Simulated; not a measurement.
# AlO+ (triplet): wave-function methods side by side at distance Al1–O2 = 2.424 Å, 6-31G

Aim: climb from Hartree-Fock through coupled cluster and multireference methods for AlO+ (triplet) at one geometry and basis, and see what each rung misses.

Computed with an electronic-structure code, Gaussian basis. Level: 6-31G, core rule «outside noble gas», up to 6 orbitals frozen.

Plan: UHF; CCSD(T) on ROHF; CCSD(T) on UHF; BCCD(T) on ROHF; CISD; CCSDT(Q) on ROHF; CCSDT(Q) on UHF; CISDTQ; CCSDTQ on ROHF; CCSDTQ on UHF; CASSCF and MRCISD+Q, 4 electrons in 4 orbitals; CASSCF and NEVPT2, 4 electrons in 4 orbitals; Full CI.

38 further runs of the same task are left out: 18 for a known fault of the program, 17 that didn't finish, 3 set aside as unsound or not needed.

## 1. What is computed

The geometry derives from a PBE0/def2-TZVP stationary point (not a proven minimum). One bond is set to the value named and the two fragments are kept rigid.

2 atoms, charge 1, spin multiplicity 3.

Atoms are counted from 1 here; the program's logs count them from 0.

No contacts short enough for the rule that draws bonds.

In the tables R marks a restricted open-shell determinant and U an unrestricted one; 'pair' is the active space of 4 electrons in 4 orbitals; energies count from the table's Hartree-Fock row.

## 2. UHF

Contents of in.yaml:

```yaml
crystal:
  periodic: [false, false, false]
  atoms:
    - {symbol: Al, position_ang: [0.000000, 0.000000, 0.000000]}
    - {symbol: O, position_ang: [0.000000, 0.000000, 2.424000]}
basis:
  gaussian: {orbitals: 6-31G}
total_charge: 1
magnetization: {spin_polarized: true, initial_magnetization: 2}
hamiltonian: {xc: hf}
output: {orbitals: {seedname: orbitals}}
```

Started as:

```sh
$ dft run in.yaml --threads 1 --pin off --events-out ev --progress --plain --max-ram 2393MiB
```

Output:

```text
Functional definition: HF
  name "HF"
  cite "Fock, Z. Phys. 61, 126 (1930) doi:10.1007/BF01340294"
  parent pbe
  exchange = exact_x
  correlation = 0
213 factors; integrals over basis functions are off by at most 2.1e-4 eV
mean field evaluation 1: about -8599.0912 eV, gradient 3.9e1 eV
mean field evaluation 2: about -8599.2075 eV, gradient 3.8e1 eV
mean field evaluation 4: about -8606.6877 eV, gradient 8.7e0 eV
mean field evaluation 8: about -8610.2706 eV, gradient 9.7e-1 eV
mean field evaluation 16: about -8610.3181 eV, gradient 3.9e-4 eV
mean field evaluation 32: about -8610.4879 eV, gradient 4.5e-5 eV
mean field evaluation 64: about -8609.8409 eV, gradient 2.9e0 eV
mean field evaluation 96: about -8607.5191 eV, gradient 1.8e1 eV
mean field evaluation 128: about -8605.9947 eV, gradient 3.5e0 eV
mean field evaluation 160: about -8610.3106 eV, gradient 6.4e-1 eV
mean field -8610.48790309 eV, -316.4295940401 hartree, gradient 1.0e-5 eV, S^2 2.012564; 3 other end points of the search recorded, 0 dependent functions left out
reference -8610.48790309 eV, -316.4295940401 hartree; 11, 9 occupied and 11, 13 virtual orbitals, 213 factors
Total energy: -8610.48790309 eV, -316.4295940401 hartree
```

Run time: 0.3 s. Hardware: 1 thread of Arm Neoverse V1, shared host.

From the report: ⟨S²⟩ of the determinant 2.013 (pure triplet: 2.00).

## 3. CCSD(T) on ROHF

Contents of in.yaml:

```yaml
crystal:
  periodic: [false, false, false]
  atoms:
    - {symbol: Al, position_ang: [0.000000, 0.000000, 0.000000]}
    - {symbol: O, position_ang: [0.000000, 0.000000, 2.424000]}
basis:
  gaussian: {orbitals: 6-31G}
total_charge: 1
magnetization: {spin_polarized: false, initial_magnetization: 2}
correlation: {method: ccsd_t, electrons: outside_noble_gas}
```

Launched as before.

Output, cut to the lines that bear on the results:

```text
Functional definition: HF
  name "HF"
  cite "Fock, Z. Phys. 61, 126 (1930) doi:10.1007/BF01340294"
  parent pbe
[...]
213 factors; integrals over basis functions are off by at most 2.1e-4 eV
[...]
mean field -8610.40938975 eV, -316.4267087282 hartree, gradient 2.0e-6 eV, S^2 2.000000; 11 other end points of the search recorded, 0 dependent functions left out
[...]
determinant -8610.40938975 eV, -316.4267087282 hartree, with singles and doubles -8613.15119908 eV, -316.5274683626 hartree
determinant -8610.19456688 eV, -316.4188141334 hartree, with singles and doubles -8613.02293159 eV, -316.5227546195 hartree
determinant -8603.02314578 eV, -316.1552692689 hartree, with singles and doubles -8605.45192316 eV, -316.2445251914 hartree
determinant -8610.40938975 eV, -316.4267087282 hartree, with singles and doubles -8613.15192831 eV, -316.5274951615 hartree
determinant -8610.19456688 eV, -316.4188141334 hartree, with singles and doubles -8613.02740435 eV, -316.5229189903 hartree
6 core orbitals not correlated: weight in the atoms' cores, before any rotation towards them, 1.000 or more for the frozen orbitals, at most 0.000 for the correlated occupied ones
reference -8610.40938975 eV, -316.4267087282 hartree; 5, 3 occupied and 11, 13 virtual orbitals, 213 factors
second order -2.01273004 eV of doubles, -0.03961950 eV of singles
cycle   1  -2.74253804 eV  change    5.3e-7 eV  update   1.4e-6
perturbative correction -0.02153351 eV, -0.0007913419 hartree
Total energy: -8613.17346130 eV, -316.5282864840 hartree
```

Wall time 1.2 s (1 thread of Arm Neoverse V1, shared host).

From the report: correlation -2.7641 eV; T1 0.017; largest double amplitude 0.11.

## 4. CCSD(T) on UHF

Changes to in.yaml since step 3:

```diff
@@ -8,3 +8,3 @@
 total_charge: 1
-magnetization: {spin_polarized: false, initial_magnetization: 2}
+magnetization: {spin_polarized: true, initial_magnetization: 2}
 correlation: {method: ccsd_t, electrons: outside_noble_gas}
```

Launched as before.

Output, cut to the lines that bear on the results:

```text
Functional definition: HF
  name "HF"
  cite "Fock, Z. Phys. 61, 126 (1930) doi:10.1007/BF01340294"
  parent pbe
[...]
213 factors; integrals over basis functions are off by at most 2.1e-4 eV
[...]
mean field -8610.48790309 eV, -316.4295940401 hartree, gradient 1.7e-6 eV, S^2 2.012564; 13 other end points of the search recorded, 0 dependent functions left out
determinant -8610.48790309 eV, -316.4295940401 hartree, with singles and doubles -8613.15236880 eV, -316.5275113489 hartree
determinant -8610.31810217 eV, -316.4233539716 hartree, with singles and doubles -8613.02486786 eV, -316.5228257759 hartree
determinant -8604.85797891 eV, -316.2226981426 hartree, with singles and doubles -8608.27653854 eV, -316.3483278920 hartree
determinant -8610.48790309 eV, -316.4295940401 hartree, with singles and doubles -8613.15306679 eV, -316.5275369996 hartree
determinant -8610.31810217 eV, -316.4233539716 hartree, with singles and doubles -8613.03050880 eV, -316.5230330768 hartree
6 core orbitals not correlated: weight in the atoms' cores, before any rotation towards them, 1.000 or more for the frozen orbitals, at most 0.000 for the correlated occupied ones
reference -8610.48790309 eV, -316.4295940401 hartree; 5, 3 occupied and 11, 13 virtual orbitals, 213 factors
second order -2.00342996 eV of doubles, -0.00000000 eV of singles
cycle   1  -2.66516253 eV  change    1.2e-6 eV  update   1.7e-6
perturbative correction -0.02132704 eV, -0.0007837543 hartree
Total energy: -8613.17439265 eV, -316.5283207107 hartree
```

Run time: 1.1 s. Hardware: 1 thread of Arm Neoverse V1, shared host.

From the report: ⟨S²⟩ of the determinant 2.013 (pure triplet: 2.00); correlation -2.6865 eV; T1 0.010; largest double amplitude 0.11.

## 5. BCCD(T) on ROHF

Changes to in.yaml since step 4:

```diff
@@ -8,3 +8,3 @@
 total_charge: 1
-magnetization: {spin_polarized: true, initial_magnetization: 2}
-correlation: {method: ccsd_t, electrons: outside_noble_gas}
+magnetization: {spin_polarized: false, initial_magnetization: 2}
+correlation: {method: bccd_t, electrons: outside_noble_gas}
```

Launched as before.

Output, cut to the lines that bear on the results:

```text
Functional definition: HF
  name "HF"
  cite "Fock, Z. Phys. 61, 126 (1930) doi:10.1007/BF01340294"
  parent pbe
[...]
213 factors; integrals over basis functions are off by at most 2.1e-4 eV
[...]
mean field -8610.40938975 eV, -316.4267087282 hartree, gradient 2.0e-6 eV, S^2 2.000000; 11 other end points of the search recorded, 0 dependent functions left out
[...]
determinant -8610.40938975 eV, -316.4267087282 hartree, with singles and doubles -8613.15119908 eV, -316.5274683626 hartree
determinant -8610.19456688 eV, -316.4188141334 hartree, with singles and doubles -8613.02293159 eV, -316.5227546195 hartree
determinant -8603.02314578 eV, -316.1552692689 hartree, with singles and doubles -8605.45192316 eV, -316.2445251914 hartree
determinant -8610.40938975 eV, -316.4267087282 hartree, with singles and doubles -8613.15192831 eV, -316.5274951615 hartree
determinant -8610.19456688 eV, -316.4188141334 hartree, with singles and doubles -8613.02740435 eV, -316.5229189903 hartree
6 core orbitals not correlated: weight in the atoms' cores, before any rotation towards them, 1.000 or more for the frozen orbitals, at most 0.000 for the correlated occupied ones
reference -8610.40938975 eV, -316.4267087282 hartree; 5, 3 occupied and 11, 13 virtual orbitals, 213 factors
second order -2.01273004 eV of doubles, -0.03961950 eV of singles
cycle   1  -2.74117956 eV  change    1.4e-3 eV  update   4.4e-3
[...]
cycle   8  -2.73834580 eV  change    1.5e-6 eV  update   8.6e-6
perturbative correction -0.02562570 eV, -0.0009417270 hartree
Total energy: -8613.17336125 eV, -316.5282828073 hartree
```

It took 1.2 s on 1 thread of Arm Neoverse V1, shared host.

From the report: correlation -2.7640 eV; largest double amplitude 0.11.

## 6. CISD

Changes to in.yaml since step 5:

```diff
@@ -9,2 +9,2 @@
 magnetization: {spin_polarized: false, initial_magnetization: 2}
-correlation: {method: bccd_t, electrons: outside_noble_gas}
+correlation: {active_space: {ras: {orbitals: [3, 2, 11], electrons: 8, max_holes: 2, max_particles: 2}, fixed_orbitals: true}}
```

Launched as before.

Output, cut to the lines that bear on the results:

```text
Functional definition: HF
  name "HF"
  cite "Fock, Z. Phys. 61, 126 (1930) doi:10.1007/BF01340294"
  parent pbe
[...]
213 factors; integrals over basis functions are off by at most 2.1e-4 eV
[...]
mean field -8610.40938975 eV, -316.4267087282 hartree, gradient 2.0e-6 eV, S^2 2.000000; 11 other end points of the search recorded, 0 dependent functions left out
reference -8610.40938975 eV, -316.4267087282 hartree; 11, 9 occupied and 11, 13 virtual orbitals, 213 factors
state -8613.02182497 eV, -316.5227139519 hartree
Total energy: -8613.02182497 eV, -316.5227139519 hartree
```

It took 0.82 s on 1 thread of Arm Neoverse V1, shared host.

From the report: 2,750 determinants.

## 7. CCSDT(Q) on ROHF

Changes to in.yaml since step 6:

```diff
@@ -9,2 +9,2 @@
 magnetization: {spin_polarized: false, initial_magnetization: 2}
-correlation: {active_space: {ras: {orbitals: [3, 2, 11], electrons: 8, max_holes: 2, max_particles: 2}, fixed_orbitals: true}}
+correlation: {method: ccsdt_q, electrons: outside_noble_gas}
```

Launched as before.

Output, cut to the lines that bear on the results:

```text
Functional definition: HF
  name "HF"
  cite "Fock, Z. Phys. 61, 126 (1930) doi:10.1007/BF01340294"
  parent pbe
[...]
382 factors; integrals over basis functions are off by at most 3.8e-8 eV
[...]
mean field -8610.40942747 eV, -316.4267101143 hartree, gradient 2.0e-6 eV, S^2 2.000000; 11 other end points of the search recorded, 0 dependent functions left out
[...]
determinant -8610.40942747 eV, -316.4267101143 hartree, with singles and doubles -8613.15128201 eV, -316.5274714101 hartree
determinant -8610.19460870 eV, -316.4188156703 hartree, with singles and doubles -8613.02301467 eV, -316.5227576726 hartree
determinant -8603.02327167 eV, -316.1552738951 hartree, with singles and doubles -8605.45210541 eV, -316.2445318889 hartree
determinant -8610.40942747 eV, -316.4267101143 hartree, with singles and doubles -8613.15201112 eV, -316.5274982044 hartree
determinant -8610.19460870 eV, -316.4188156703 hartree, with singles and doubles -8613.02748826 eV, -316.5229220738 hartree
[...]
6 core orbitals not correlated: weight in the atoms' cores, before any rotation towards them, 1.000 or more for the frozen orbitals, at most 0.000 for the correlated occupied ones
reference -8610.40942747 eV, -316.4267101143 hartree; 5, 3 occupied and 11, 13 virtual orbitals, 382 factors
second order -2.01278214 eV of doubles, -0.03961927 eV of singles
cycle   1  -2.48032680 eV  change   -4.3e-1 eV  update   7.3e-2
[...]
cycle  20  -2.76909384 eV  change   -5.8e-7 eV  update   8.3e-7
perturbative correction -0.00067967 eV, -0.0000249773 hartree
Total energy: -8613.17920098 eV, -316.5284974133 hartree
```

Run time: 3.2 s. Hardware: 1 thread of Arm Neoverse V1, shared host.

From the report: correlation -2.7698 eV; T1 0.016; largest double amplitude 0.11.

## 8. CCSDT(Q) on UHF

Changes to in.yaml since step 7:

```diff
@@ -8,3 +8,3 @@
 total_charge: 1
-magnetization: {spin_polarized: false, initial_magnetization: 2}
+magnetization: {spin_polarized: true, initial_magnetization: 2}
 correlation: {method: ccsdt_q, electrons: outside_noble_gas}
```

The command is unchanged.

Output, cut to the lines that bear on the results:

```text
Functional definition: HF
  name "HF"
  cite "Fock, Z. Phys. 61, 126 (1930) doi:10.1007/BF01340294"
  parent pbe
[...]
382 factors; integrals over basis functions are off by at most 3.8e-8 eV
[...]
mean field -8610.48794194 eV, -316.4295954681 hartree, gradient 1.8e-6 eV, S^2 2.012565; 13 other end points of the search recorded, 0 dependent functions left out
determinant -8610.48794194 eV, -316.4295954681 hartree, with singles and doubles -8613.15245121 eV, -316.5275143775 hartree
determinant -8610.31814148 eV, -316.4233554163 hartree, with singles and doubles -8613.02495193 eV, -316.5228288653 hartree
determinant -8604.85803466 eV, -316.2227001914 hartree, with singles and doubles -8608.27664807 eV, -316.3483319171 hartree
determinant -8610.48794194 eV, -316.4295954681 hartree, with singles and doubles -8613.15314954 eV, -316.5275400408 hartree
determinant -8610.31814148 eV, -316.4233554163 hartree, with singles and doubles -8613.03059253 eV, -316.5230361536 hartree
6 core orbitals not correlated: weight in the atoms' cores, before any rotation towards them, 1.000 or more for the frozen orbitals, at most 0.000 for the correlated occupied ones
reference -8610.48794194 eV, -316.4295954681 hartree; 5, 3 occupied and 11, 13 virtual orbitals, 382 factors
second order -2.00348083 eV of doubles, -0.00000000 eV of singles
cycle   1  -2.40985565 eV  change   -4.1e-1 eV  update   7.2e-2
[...]
cycle  20  -2.69156613 eV  change   -5.0e-7 eV  update   8.8e-7
perturbative correction -0.00079181 eV, -0.0000290985 hartree
Total energy: -8613.18029989 eV, -316.5285377976 hartree
```

Run time: 3 s. Hardware: 1 thread of Arm Neoverse V1, shared host.

From the report: ⟨S²⟩ of the determinant 2.013 (pure triplet: 2.00); correlation -2.6924 eV; T1 0.010; largest double amplitude 0.11.

[end of part 1 of 2]
